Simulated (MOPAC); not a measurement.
Input for MOPAC: PM6 on CH4O (SMILES CO).

```
PM6 1SCF PRECISE CHARGE=0 THREADS=1
CH4O

C      0.15332871 1     0.40040939 1     3.73423673 1
O     -0.31172849 1    -0.81024463 1     3.16323020 1
H      1.19002407 1     0.62060629 1     3.45281965 1
H      0.11168751 1     0.28306307 1     4.81667134 1
H     -0.47286769 1     1.25704948 1     3.45774456 1
H     -0.27968213 1    -0.72142101 1     2.20242595 1
```

Program output:

```
*******************************************************************************
 **                                                                           **
 **                              MOPAC v23.2.5                                **
 **                                                                           **
 *******************************************************************************
 ** MOPAC's Digital Object Identifier: https://doi.org/10.5281/zenodo.6511958 **
 **                                                                           **
 ** Please cite the open-source release paper for use of this MOPAC version:  **
 ** J. E. Moussa and J. J. P. Stewart (2026)                                  **
 ** MOPAC: An open-source semiempirical molecular orbital program             **
 ** J. Open Source Softw., 11(119), 8025, https://doi.org/10.21105/joss.08025 **
 *******************************************************************************

                              PM6 CALCULATION RESULTS

 *******************************************************************************
 *  PM6        - The PM6 Hamiltonian to be used
 *
 *
 *
 *                 CHARGE ON SYSTEM = 0
 *
 *
 *
 *  PRECISE    - TIGHTER CRITERIA TO BE USED
 *  1SCF       - DO 1 SCF AND THEN STOP
 *  THREADS=1  - MULTI-THREADING NOT USED
 *  T=         - A TIME OF 172800.0 SECONDS REQUESTED
 *  DUMP=N     - RESTART FILE WRITTEN EVERY 7200.0 SECONDS REQUESTED
 *******************************************************************************
PM6 1SCF PRECISE CHARGE=0 THREADS=1
 CH4O

   ATOM   CHEMICAL          X               Y               Z
  NUMBER   SYMBOL      (ANGSTROMS)     (ANGSTROMS)     (ANGSTROMS)

     1       C          0.15332871  *   0.40040939  *   3.73423673  *
     2       O         -0.31172849  *  -0.81024463  *   3.16323020  *
     3       H          1.19002407  *   0.62060629  *   3.45281965  *
     4       H          0.11168751  *   0.28306307  *   4.81667134  *
     5       H         -0.47286769  *   1.25704948  *   3.45774456  *
     6       H         -0.27968213  *  -0.72142101  *   2.20242595  *



          CARTESIAN COORDINATES

    NO.       ATOM           X           Y           Z

     1         C          0.1533      0.4004      3.7342
     2         O         -0.3117     -0.8102      3.1632
     3         H          1.1900      0.6206      3.4528
     4         H          0.1117      0.2831      4.8167
     5         H         -0.4729      1.2570      3.4577
     6         H         -0.2797     -0.7214      2.2024

 General Reference for PM6:
 "Optimization of Parameters for Semiempirical Methods V: Modification of NDDO Approximations
 and Application to 70 Elements", J. J. P. Stewart, J. Mol. Mod., 13, 1173-1213 (2007)
 URL: https://link.springer.com/article/10.1007/s00894-007-0233-4

           Empirical Formula: C H4 O  =     6 atoms



      MOLECULAR POINT GROUP   :   Cs


      RHF CALCULATION, NO. OF DOUBLY OCCUPIED LEVELS = 7


 -------------------------------------------------------------------------------
 PM6 1SCF PRECISE CHARGE=0 THREADS=1
 CH4O



     1SCF WAS SPECIFIED, SO BFGS WAS NOT USED
     SCF FIELD WAS ACHIEVED


                              PM6 CALCULATION
                                                       MOPAC v23.2.5 Linux




          FINAL HEAT OF FORMATION =        -47.74183 KCAL/MOL =    -199.75180 KJ/MOL


          COSMO AREA              =         66.14 SQUARE ANGSTROMS
          COSMO VOLUME            =         47.76 CUBIC ANGSTROMS

          IONIZATION POTENTIAL    =         10.524519 EV
          HOMO LUMO ENERGIES (EV) =        -10.525  2.770
          NO. OF FILLED LEVELS    =          7
          MOLECULAR WEIGHT        =         32.0420         POINT GROUP:  Cs

          MOLECULAR DIMENSIONS (Angstroms)

            Atom       Atom       Distance
            H     6    H     4     2.82780
            O     2    H     3     1.84893
            O     2    H     5     1.56039


          SCF CALCULATIONS        =          1





   ATOM   CHEMICAL          X               Y               Z
  NUMBER   SYMBOL      (ANGSTROMS)     (ANGSTROMS)     (ANGSTROMS)

     1       C          0.15332871  *   0.40040939  *   3.73423673  *
     2       O         -0.31172849  *  -0.81024463  *   3.16323020  *
     3       H          1.19002407  *   0.62060629  *   3.45281965  *
     4       H          0.11168751  *   0.28306307  *   4.81667134  *
     5       H         -0.47286769  *   1.25704948  *   3.45774456  *
     6       H         -0.27968213  *  -0.72142101  *   2.20242595  *

                             CARTESIAN COORDINATES

   1    C        0.153328710     0.400409390     3.734236730
   2    O       -0.311728490    -0.810244630     3.163230200
   3    H        1.190024070     0.620606290     3.452819650
   4    H        0.111687510     0.283063070     4.816671340
   5    H       -0.472867690     1.257049480     3.457744560
   6    H       -0.279682130    -0.721421010     2.202425950


           Empirical Formula: C H4 O  =     6 atoms



      MOLECULAR POINT GROUP   :   Cs


                  EIGENVALUES
 -30.12543 -24.76656 -18.09606 -15.38663 -15.12131 -12.45860 -10.52452   2.76968
   5.05276   5.21388   5.66154   6.00179


              NET ATOMIC CHARGES AND DIPOLE CONTRIBUTIONS

  ATOM NO.   TYPE          CHARGE      No. of ELECS.   s-Pop       p-Pop
    1          C          -0.184873        4.1849     1.08304     3.10183
    2          O          -0.512552        6.5126     1.81339     4.69916
    3          H           0.121290        0.8787     0.87871
    4          H           0.154496        0.8455     0.84550
    5          H           0.121312        0.8787     0.87869
    6          H           0.300327        0.6997     0.69967
 DIPOLE           X         Y         Z       TOTAL
 POINT-CHG.     0.728     1.903    -0.326     2.063
 HYBRID        -0.030    -0.075    -0.385     0.394
 SUM            0.699     1.827    -0.711     2.082


          ATOMIC ORBITAL ELECTRON POPULATIONS

     Atom    s        px        py        pz
    1  C   1.08304   1.09766   0.90169   1.10248
    2  O   1.81339   1.90337   1.43952   1.35627
    3  H   0.87871
    4  H   0.84550
    5  H   0.87869
    6  H   0.69967

 **********************
 *                    *
 * JOB ENDED NORMALLY *
 *                    *
 **********************




 == MOPAC DONE ==
```

The run finished.

Cost: roughly 0.03 core-seconds.
